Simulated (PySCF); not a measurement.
# NO+ (nitrosonium): M06-2X/aug-cc-pVTZ

Aim: the vertical singlet–triplet gap of NO+ (nitrosonium) at M06-2X/aug-cc-pVTZ, from 2 runs. The job is set up through a Python script.

Program for the calculation: PySCF 2.14.0.

2 further runs of the same task are left out: 2 set aside as unsound or not needed. Runs told in other sessions of the task aren't counted.

### Step 1. Starting point

NO+: 2 atoms, total charge +1, spin state singlet. SMILES: `N#[O+]`. Geometry: the measured bond length.

Bond lengths: N1–O2 1.063 Å.

### Step 2. The energy at M06-2X/aug-cc-pVTZ

The input, mol.xyz:

```xyz
2

N      0.000000     0.000000     0.000000
O      0.000000     0.000000     1.063220
```

The input, calc.py:

```python
from pyscf import gto, dft

mol = gto.Mole()
mol.atom = 'mol.xyz'
mol.basis = 'aug-cc-pvtz'
mol.max_memory = 1860
mol.charge = 1
mol.verbose = 4
mol.build()

calc0 = dft.RKS(mol)
calc0.xc = 'm06-2x'
calc0.grids.level = 5
calc0.conv_tol = 1e-10
calc0.kernel()
if not calc0.converged:
    calc0 = calc0.newton().run(calc0.mo_coeff, calc0.mo_occ)

e_final = calc0.e_tot
print('E = %.10f Eh' % e_final)
```

Started as:

```console
$ OMP_NUM_THREADS=1 python calc.py
```

Standard output:

```text
PySCF version 2.14.0

[INPUT] num. atoms = 2
[INPUT] num. electrons = 14
[INPUT] charge = 1
[INPUT] spin (= nelec alpha-beta = 2S) = 0
[INPUT] symmetry False subgroup None
[INPUT] Mole.unit = angstrom
[INPUT] Symbol           X                Y                Z      unit          X                Y                Z       unit  Magmom
[INPUT]  1 N      0.000000000000   0.000000000000   0.000000000000 AA    0.000000000000   0.000000000000   0.000000000000 Bohr   0.0
[INPUT]  2 O      0.000000000000   0.000000000000   1.063220000000 AA    0.000000000000   0.000000000000   2.009194610160 Bohr   0.0

nuclear repulsion = 27.8718645355806
number of shells = 26
number of NR pGTOs = 116
number of NR cGTOs = 92
basis = aug-cc-pvtz
ecp = {}

******** <class 'pyscf.dft.rks.RKS'> ********
method = RKS
initial guess = minao
damping factor = 0
level_shift factor = 0
DIIS = <class 'pyscf.scf.diis.CDIIS'>
diis_start_cycle = 1
diis_space = 8
diis_damp = 0
SCF conv_tol = 1e-10
SCF conv_tol_grad = None
SCF max_cycles = 50
direct_scf = True
direct_scf_tol = 1e-13
XC library pyscf.dft.libxc version 7.0.0
    S. Lehtola, C. Steigemann, M. J.T. Oliveira, and M. A.L. Marques.,  SoftwareX 7, 1–5 (2018)
XC functionals = m06-2x
    Y. Zhao and D. G. Truhlar.,  Theor. Chem. Acc. 120, 215 (2008)
    Y. Zhao and D. G. Truhlar.,  Theor. Chem. Acc. 120, 215 (2008)
radial grids:
    Treutler-Ahlrichs [JCP 102, 346 (1995); DOI:10.1063/1.469408] (M4) radial grids

becke partition: Becke, JCP 88, 2547 (1988); DOI:10.1063/1.454033
pruning grids: <function nwchem_prune>
grids dens level: 5
symmetrized grids: False
atomic radii adjust function: <function treutler_atomic_radii_adjust>
small_rho_cutoff = 0
Set gradient conv threshold to 1e-05
Initial guess from minao.
tot grids = 85096
init E= -130.31026657162
  HOMO = -0.482263907680021  LUMO = -0.0808745536694844  gap/eV = 10.92236
cycle= 1 E= -129.442363643468  delta_E= 0.868  |g|= 0.67  |ddm|= 1.24
  HOMO = -1.10573352754783  LUMO = -0.539325104827992  gap/eV = 15.41276
cycle= 2 E= -129.399083132442  delta_E= 0.0433  |g|= 0.962  |ddm|= 0.678
  HOMO = -1.03813444563231  LUMO = -0.472598434024598  gap/eV = 15.38902
cycle= 3 E= -129.536366294462  delta_E= -0.137  |g|= 0.248  |ddm|= 0.378
  HOMO = -1.0072444251768  LUMO = -0.427632397356484  gap/eV = 15.77205
cycle= 4 E= -129.545044495445  delta_E= -0.00868  |g|= 0.0168  |ddm|= 0.0995
  HOMO = -1.00250317834755  LUMO = -0.420210096903244  gap/eV = 15.84500
cycle= 5 E= -129.545092815328  delta_E= -4.83e-05  |g|= 0.00155  |ddm|= 0.0257
  HOMO = -1.00218720266275  LUMO = -0.420011378861949  gap/eV = 15.84181
cycle= 6 E= -129.545093230201  delta_E= -4.15e-07  |g|= 0.000249  |ddm|= 0.00334
  HOMO = -1.0022692585245  LUMO = -0.42008355032476  gap/eV = 15.84208
cycle= 7 E= -129.545093241025  delta_E= -1.08e-08  |g|= 5.94e-05  |ddm|= 0.000153
  HOMO = -1.00226870980953  LUMO = -0.420082143357657  gap/eV = 15.84210
cycle= 8 E= -129.545093241648  delta_E= -6.23e-10  |g|= 7.53e-06  |ddm|= 3.02e-05
  HOMO = -1.00226823455996  LUMO = -0.420081910932769  gap/eV = 15.84210
cycle= 9 E= -129.545093241658  delta_E= -9.72e-12  |g|= 3.19e-07  |ddm|= 4.94e-06
  HOMO = -1.00226816824813  LUMO = -0.420081874093802  gap/eV = 15.84210
Extra cycle  E= -129.545093241657  delta_E= 1.99e-13  |g|= 1.79e-07  |ddm|= 4.6e-07
converged SCF energy = -129.545093241657
E = -129.5450932417 Eh
```

Run time: 9.6 s. Hardware: 1 thread of Arm Neoverse V2, shared host; peak memory 0.47 GiB.

### Step 3. The triplet, same level

The input, job.py:

```python
from pyscf import gto, dft

molecule = gto.M(
    atom='''
N      0.000000     0.000000     0.000000
O      0.000000     0.000000     2.009195
''',
    basis='aug-cc-pvtz',
    spin=2,
    max_memory=1860,
    verbose=4,
    charge=1,
    unit='bohr',
)

calc0 = dft.UKS(molecule, xc='m06-2x')
calc0.grids.level = 5
calc0.conv_tol = 1e-10
calc0.kernel()
if not calc0.converged:
    calc0 = calc0.newton().run(calc0.mo_coeff, calc0.mo_occ)

e_tot = calc0.e_tot
print('Final energy', e_tot)
```

Started as:

```console
$ OMP_NUM_THREADS=1 python job.py
```

Standard output:

```text
PySCF version 2.14.0

[INPUT] num. atoms = 2
[INPUT] num. electrons = 14
[INPUT] charge = 1
[INPUT] spin (= nelec alpha-beta = 2S) = 2
[INPUT] symmetry False subgroup None
[INPUT] Mole.unit = bohr
[INPUT] Symbol           X                Y                Z      unit          X                Y                Z       unit  Magmom
[INPUT]  1 N      0.000000000000   0.000000000000   0.000000000000 AA    0.000000000000   0.000000000000   0.000000000000 Bohr   0.0
[INPUT]  2 O      0.000000000000   0.000000000000   1.063220206294 AA    0.000000000000   0.000000000000   2.009195000000 Bohr   0.0

nuclear repulsion = 27.8718591276606
number of shells = 26
number of NR pGTOs = 116
number of NR cGTOs = 92
basis = aug-cc-pvtz
ecp = {}

[... 33 lines left out ...]
[... the frontier-level lines of each cycle are left out ...]
[... 3 lines left out ...]
[... 5 lines left out ...]
[... 5 lines left out ...]
[... 46 lines left out ...]
converged SCF energy = -129.259093324517  <S^2> = 2.0151101  2S+1 = 3.0100566
Final energy -129.25909332451744
```

It took 25 s on 1 thread of Arm Neoverse V2, shared host; peak memory 0.48 GiB.

### Step 4. Outcome

At M06-2X/aug-cc-pVTZ:

| quantity | value |
| --- | --- |
| singlet: total energy | -129.54509 Eh |
| singlet: HOMO energy | -27.27 eV |
| singlet: LUMO energy | -11.43 eV |
| singlet: HOMO–LUMO gap | 15.84 eV |
| triplet: total energy | -129.25909 Eh |
| triplet: HOMO energy (highest over α and β) | -19.28 eV |
| triplet: LUMO energy (lowest over α and β) | -18.43 eV |
| triplet: ⟨S²⟩ | 2.015 |
| vertical energy of the triplet above the singlet | 7.782 eV |

At this shape the triplet lies 7.78 eV (751 kJ/mol) above the singlet.
